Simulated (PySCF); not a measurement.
PySCF input (TPSSh/def2-TZVPD):

```python
from pyscf import gto, scf, dft

mol = gto.M(
    atom='''
    O     0.67531939    0.08570826    1.21578690
    C     0.06089834    0.12797473    0.10750752
    C    -0.32763936    1.24106744   -0.61255944
    C    -0.29036899   -1.24656785   -0.50134071
    H    -0.90767409   -1.80678104    0.20937975
    H    -0.85220183    1.15134108   -1.55652673
    H    -0.11097141    2.23680331   -0.23962904
    H     0.63084779   -1.82189023   -0.64414044
    H    -0.81989546   -1.17998507   -1.45702293
    ''',
    basis='def2-tzvpd',
    charge=-1,
    spin=0,
    verbose=4,
)

mf = dft.RKS(mol, xc='tpssh').density_fit(auxbasis='def2-universal-jkfit')
mf.grids.level = 3
mf.conv_tol = 1e-9
mf.max_cycle = 100
mf.max_memory = 1500
mf.kernel()
if not mf.converged:
    mf = mf.newton()
    mf.kernel(mf.make_rdm1())
mf.analyze()
```

Output:

```
PySCF version 2.14.0

[INPUT] verbose = 4
[INPUT] num. atoms = 9
[INPUT] num. electrons = 32
[INPUT] charge = -1
[INPUT] spin (= nelec alpha-beta = 2S) = 0
[INPUT] symmetry False subgroup None
[INPUT] Mole.unit = angstrom
[INPUT] Symbol           X                Y                Z      unit          X                Y                Z       unit  Magmom
[INPUT]  1 O      0.675319390000   0.085708260000   1.215786900000 AA    1.276168693708   0.161965138013   2.297504266834 Bohr   0.0
[INPUT]  2 C      0.060898340000   0.127974730000   0.107507520000 AA    0.115081184041   0.241837190565   0.203159769131 Bohr   0.0
[INPUT]  3 C     -0.327639360000   1.241067440000  -0.612559440000 AA   -0.619148658028   2.345277563715  -1.157569576617 Bohr   0.0
[INPUT]  4 C     -0.290368990000  -1.246567850000  -0.501340710000 AA   -0.548717866167  -2.355671832188  -0.947396636995 Bohr   0.0
[INPUT]  5 H     -0.907674090000  -1.806781040000   0.209379750000 AA   -1.715255440464  -3.414321332657   0.395670383530 Bohr   0.0
[INPUT]  6 H     -0.852201830000   1.151341080000  -1.556526730000 AA   -1.610428061553   2.175719317161  -2.941409225265 Bohr   0.0
[INPUT]  7 H     -0.110971410000   2.236803310000  -0.239629040000 AA   -0.209705572557   4.226945650421  -0.452833257092 Bohr   0.0
[INPUT]  8 H      0.630847790000  -1.821890230000  -0.644140440000 AA    1.192129549387  -3.442873563721  -1.217249017357 Bohr   0.0
[INPUT]  9 H     -0.819895460000  -1.179985070000  -1.457022930000 AA   -1.549377870174  -2.229848613376  -2.753374294911 Bohr   0.0

nuclear repulsion = 111.696154929724
number of shells = 78
number of NR pGTOs = 266
number of NR cGTOs = 196
basis = def2-tzvpd
ecp = {}

******** <class 'pyscf.df.df_jk.DFRKS'> ********
method = DFRKS
initial guess = minao
damping factor = 0
level_shift factor = 0
DIIS = <class 'pyscf.scf.diis.CDIIS'>
diis_start_cycle = 1
diis_space = 8
diis_damp = 0
SCF conv_tol = 1e-09
SCF conv_tol_grad = None
SCF max_cycles = 100
direct_scf = False
XC library pyscf.dft.libxc version 7.1.2
    S. Lehtola, C. Steigemann, M. J. T. Oliveira, and M. A. L. Marques,  SoftwareX 7, 1–5 (2018)
XC functionals = tpssh
    V. N. Staroverov, G. E. Scuseria, J. Tao, and J. P. Perdew,  J. Chem. Phys. 119, 12129 (2003)
radial grids:
    Treutler-Ahlrichs [JCP 102, 346 (1995); DOI:10.1063/1.469408] (M4) radial grids

becke partition: Becke, JCP 88, 2547 (1988); DOI:10.1063/1.454033
pruning grids: <function nwchem_prune>
grids dens level: 3
symmetrized grids: False
atomic radii adjust function: <function treutler_atomic_radii_adjust>
small_rho_cutoff = 0
Set gradient conv threshold to 3.16228e-05
Initial guess from minao.
tot grids = 105480
******** <class 'pyscf.df.df.DF'> ********
auxbasis = def2-universal-jkfit
init E= -192.782463061983
  HOMO = -0.26834200697251  LUMO = -0.0510253410625587  gap/eV = 5.91349
[...]
cycle= 12 E= -192.63792994607  delta_E= -7.27e-11  |g|= 3.77e-06  |ddm|= 0.000106
  HOMO = 0.0317169579310459  LUMO = 0.147198936832655  gap/eV = 3.14242
Extra cycle  E= -192.637929946059  delta_E= 1.03e-11  |g|= 7.99e-06  |ddm|= 1.91e-05
converged SCF energy = -192.637929946059
**** SCF Summaries ****
Total Energy =                        -192.637929946059273
Nuclear Repulsion Energy =             111.696154929723534
One-electron Energy =                 -488.894433243345247
Two-electron Energy =                  184.560348367562426
Two-electron Coulomb Energy =          211.522012195949742
DFT Exchange-Correlation Energy =      -26.961663828387319
HOMO-LUMO gap [eV] =                     3.142424706245191
**** MO energy ****
MO #1   energy= -18.7737504945391  occ= 2
MO #2   energy= -9.94539503514017  occ= 2
MO #3   energy= -9.92250682118251  occ= 2
MO #4   energy= -9.86502634395291  occ= 2
MO #5   energy= -0.737794982276775 occ= 2
MO #6   energy= -0.524706741149483 occ= 2
MO #7   energy= -0.455454788652659 occ= 2
MO #8   energy= -0.287352759395432 occ= 2
MO #9   energy= -0.224069634666086 occ= 2
MO #10  energy= -0.218865804943393 occ= 2
MO #11  energy= -0.214200680885241 occ= 2
MO #12  energy= -0.155752238241291 occ= 2
MO #13  energy= -0.13289639814225  occ= 2
MO #14  energy= -0.104782750003771 occ= 2
MO #15  energy= 0.00439788912897399 occ= 2
MO #16  energy= 0.0317169579310459 occ= 2
MO #17  energy= 0.147198936832655  occ= 0
MO #18  energy= 0.171920317492709  occ= 0
MO #19  energy= 0.181815703537404  occ= 0
MO #20  energy= 0.196831279936644  occ= 0
MO #21  energy= 0.213779883751327  occ= 0
MO #22  energy= 0.220520937139172  occ= 0
MO #23  energy= 0.229698843511162  occ= 0
MO #24  energy= 0.250039867427684  occ= 0
MO #25  energy= 0.251965565891663  occ= 0
MO #26  energy= 0.267188707437859  occ= 0
MO #27  energy= 0.274398619077092  occ= 0
MO #28  energy= 0.279481458941146  occ= 0
MO #29  energy= 0.302935895354185  occ= 0
MO #30  energy= 0.335565354450847  occ= 0
MO #31  energy= 0.343379393580548  occ= 0
MO #32  energy= 0.350736593992242  occ= 0
MO #33  energy= 0.351338922395741  occ= 0
MO #34  energy= 0.37045214740429   occ= 0
MO #35  energy= 0.379102428673412  occ= 0
MO #36  energy= 0.389727848312864  occ= 0
MO #37  energy= 0.391680574305252  occ= 0
MO #38  energy= 0.409637358247327  occ= 0
MO #39  energy= 0.421493585967585  occ= 0
MO #40  energy= 0.429611295778749  occ= 0
MO #41  energy= 0.438500887980242  occ= 0
MO #42  energy= 0.442761565946165  occ= 0
MO #43  energy= 0.453663705398295  occ= 0
MO #44  energy= 0.461404801081291  occ= 0
MO #45  energy= 0.46582589429428   occ= 0
MO #46  energy= 0.476311654337024  occ= 0
MO #47  energy= 0.478311545090966  occ= 0
MO #48  energy= 0.504558429596937  occ= 0
MO #49  energy= 0.525829679838036  occ= 0
MO #50  energy= 0.529535435643633  occ= 0
MO #51  energy= 0.543627061994822  occ= 0
MO #52  energy= 0.550079567415162  occ= 0
MO #53  energy= 0.555775272653914  occ= 0
MO #54  energy= 0.558554764526311  occ= 0
MO #55  energy= 0.56797042858917   occ= 0
MO #56  energy= 0.57032617276776   occ= 0
MO #57  energy= 0.579967014721576  occ= 0
MO #58  energy= 0.599915278595773  occ= 0
MO #59  energy= 0.633133893568988  occ= 0
MO #60  energy= 0.642175521268112  occ= 0
MO #61  energy= 0.644573689213802  occ= 0
MO #62  energy= 0.668415278175186  occ= 0
MO #63  energy= 0.670857457947634  occ= 0
MO #64  energy= 0.691768458959789  occ= 0
MO #65  energy= 0.707888489152185  occ= 0
MO #66  energy= 0.738830413056224  occ= 0
MO #67  energy= 0.739169073563665  occ= 0
MO #68  energy= 0.747869551800055  occ= 0
MO #69  energy= 0.765048983525167  occ= 0
MO #70  energy= 0.775318654526334  occ= 0
MO #71  energy= 0.798437560108158  occ= 0
MO #72  energy= 0.816481298637823  occ= 0
MO #73  energy= 0.826358872544293  occ= 0
MO #74  energy= 0.855328763890001  occ= 0
MO #75  energy= 0.857044313566167  occ= 0
MO #76  energy= 0.865126873435439  occ= 0
MO #77  energy= 0.871162574190689  occ= 0
MO #78  energy= 0.887304285110547  occ= 0
MO #79  energy= 0.904346822347715  occ= 0
MO #80  energy= 0.916331457721822  occ= 0
MO #81  energy= 0.929954507664638  occ= 0
MO #82  energy= 0.953001509910664  occ= 0
MO #83  energy= 0.96800813398417   occ= 0
MO #84  energy= 1.04017200438765   occ= 0
MO #85  energy= 1.04814167887217   occ= 0
MO #86  energy= 1.04921891130528   occ= 0
MO #87  energy= 1.09817971807823   occ= 0
MO #88  energy= 1.14014534276315   occ= 0
MO #89  energy= 1.15842728189319   occ= 0
MO #90  energy= 1.17053563696944   occ= 0
MO #91  energy= 1.18632362836322   occ= 0
MO #92  energy= 1.28045413382589   occ= 0
MO #93  energy= 1.29602632376902   occ= 0
MO #94  energy= 1.35119014702818   occ= 0
MO #95  energy= 1.38225595244862   occ= 0
MO #96  energy= 1.39550645302836   occ= 0
MO #97  energy= 1.42079379896307   occ= 0
MO #98  energy= 1.46293448223571   occ= 0
MO #99  energy= 1.50254157760645   occ= 0
MO #100 energy= 1.51273665305904   occ= 0
MO #101 energy= 1.59494368783649   occ= 0
MO #102 energy= 1.64636591789663   occ= 0
MO #103 energy= 1.71724605963027   occ= 0
MO #104 energy= 1.79030657988247   occ= 0
MO #105 energy= 1.81085869345093   occ= 0
MO #106 energy= 1.9167874609475    occ= 0
MO #107 energy= 1.94036141894191   occ= 0
[...]
```

It need not be the lowest isomer of its formula. Whether it binds its extra electron was not tested at this geometry.
